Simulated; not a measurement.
# BH₃O (singlet): trial inputs and their diagnosis

2 inputs are run for BH₃O (singlet) as typed; the log has to tell whether the result can be used and what must change.

The runs use an electronic-structure code, Gaussian basis; the settings change from run to run.

21 further runs of the same task are left out: 1 for a known fault of the program, 6 that didn't finish, 14 set aside as unsound or not needed.

## Step 1: The system

The geometry is a PBE0/def2-TZVP stationary point (not a proven minimum).

5 atoms, charge 0, spin multiplicity 1.

Atoms are counted from 1 here; the program's logs count them from 0.

Bond lengths: B1–O2 1.348 Å, B1–H3 1.202 Å, B1–H4 1.196 Å, O2–H5 0.961 Å. Angles: O2–B1–H3 120.6°, O2–B1–H4 116.8°, H3–B1–H4 122.6°, B1–O2–H5 113.5°.

## Step 2: Try 1

in.yaml

```yaml
crystal:
  periodic: [false, false, false]
  atoms:
    - {symbol: B, position_ang: [0.000000, 0.111700, 1.399415]}
    - {symbol: O, position_ang: [0.000000, -0.188643, -1.129712]}
    - {symbol: H, position_ang: [0.000000, 2.188741, 2.318103]}
    - {symbol: H, position_ang: [0.000000, -1.771403, 2.649511]}
    - {symbol: H, position_ang: [0.000000, 1.378963, -2.045192]}
basis:
  gaussian: {orbitals: cc-pVDZ}
magnetization: {spin_polarized: false}
hamiltonian: {xc: {name: PBE0}}
correlation: {method: ccsd, electrons: all}
scf: {lower_state_search: full}
```

On the command line:

```
$ dft run in.yaml --threads 1 --pin off --events-out ev --progress --plain --max-ram 2393MiB
```

Standard output (excerpt; [...] marks lines left out):

```text
Functional definition: PBE0
  name "PBE0"
  cite "Adamo & Barone, J. Chem. Phys. 110, 6158 (1999) doi:10.1063/1.478522"
  cite "Perdew, Burke & Ernzerhof, Phys. Rev. Lett. 77, 3865 (1996) doi:10.1103/PhysRevLett.77.3865"
  parent pbe
[...]
389 factors; integrals over basis functions are off by at most 1.8e-3 eV
[...]
mean field -2752.84075965 eV, -101.1650319748 hartree, gradient 2.6e-6 eV, S^2 0.000000; 0 other end points of the search recorded, 0 dependent functions left out; unrestricted orbitals would lower it
[...]
unrestricted determinant -2743.97414067 eV, -100.8391897370 hartree, S^2 2.5530
reference -2737.07091395 eV, -100.5855008345 hartree; 8, 8 occupied and 35, 35 virtual orbitals, 389 factors
second order -12.27460402 eV of doubles, -0.47093417 eV of singles
cycle   1  -10.41562183 eV  change     1.3e0 eV  update   2.7e-1
[...]
cycle  21  -12.58843081 eV  change   -2.3e-7 eV  update   3.3e-6
WARN: the results are in doubt because among natural orbitals full CI differs from the method by -0.427 eV
Total energy: -2749.65934476 eV, -101.0481171340 hartree
In doubt: among natural orbitals full CI differs from the method by -0.427 eV
```

It took 1.4 s on 1 thread of Arm Neoverse V1, shared host.

Diagnosis: The run converged, which proves nothing about the input. The coordinates are scaled by the bohr-ångström factor. The shortest distance is 1.82 Å, against 0.96 Å in the geometry of step 1. Its energy belongs to another geometry. To mend it, restore the coordinates in ångström.

## Step 3: Try 2

in.yaml

```yaml
crystal:
  periodic: [false, false, false]
  atoms:
    - {symbol: B, position_ang: [0.000000, 0.059110, 0.740549]}
    - {symbol: O, position_ang: [0.000000, -0.099827, -0.597826]}
    - {symbol: H, position_ang: [0.000000, 1.158248, 1.226704]}
    - {symbol: H, position_ang: [0.000000, -0.937399, 1.402080]}
    - {symbol: H, position_ang: [0.000000, 0.729726, -1.082284]}
basis:
  gaussian: {orbitals: cc-pVDZ}
magnetization: {spin_polarized: true, initial_magnetization: 8}
correlation: {method: ccsd, electrons: outside_noble_gas}
accuracy: high
```

The command is unchanged.

Standard output (excerpt; [...] marks lines left out):

```text
Functional definition: HF
  name "HF"
  cite "Fock, Z. Phys. 61, 126 (1930) doi:10.1007/BF01340294"
  parent pbe
[...]
936 factors; integrals over basis functions are off by at most 2.8e-9 eV
[...]
mean field -2719.49997897 eV, -99.9397808838 hartree, gradient 5.1e-8 eV, S^2 20.007903; 6 other end points of the search recorded, 0 dependent functions left out
determinant -2719.49997897 eV, -99.9397808838 hartree, with singles and doubles -2724.21894138 eV, -100.1131995537 hartree
determinant -2718.46557520 eV, -99.9017672463 hartree, with singles and doubles -2723.06465672 eV, -100.0707803748 hartree
determinant -2716.04476889 eV, -99.8128042553 hartree, with singles and doubles -2720.89677554 eV, -99.9911122111 hartree
2 core orbitals not correlated: weight in the atoms' cores, before any rotation towards them, 1.000 or more for the frozen orbitals, at most 0.000 for the correlated occupied ones
reference -2719.49997897 eV, -99.9397808838 hartree; 10, 2 occupied and 31, 39 virtual orbitals, 936 factors
second order -4.01898188 eV of doubles, -0.00000000 eV of singles
cycle   1  -4.71902077 eV  change   -5.8e-5 eV  update   9.6e-4
[...]
cycle  25  -4.71911463 eV  change  -9.5e-11 eV  update   1.0e-9
Total energy: -2724.21909360 eV, -100.1132051476 hartree
```

Run time: 4.6 s. Hardware: 1 thread of Arm Neoverse V1, shared host.

Diagnosis: The run converged, which proves nothing about the input. Far too many unpaired electrons are asked for. Its energy belongs to the state of multiplicity 9, not to the singlet that was meant. To mend it, set initial_magnetization to that of the wanted state.

## Step 4: Summary

```tsv
try	level	ended	cause	time
1	CCSD/cc-pVDZ	converged	the coordinates are scaled by the bohr-ångström factor	1.4 s
2	CCSD on UHF/cc-pVDZ	converged	far too many unpaired electrons are asked for	4.6 s
```

2 converged. The input that converges on a wrong geometry or spin is the dangerous one: no error points at it, so geometry and ⟨S²⟩ have to be checked.
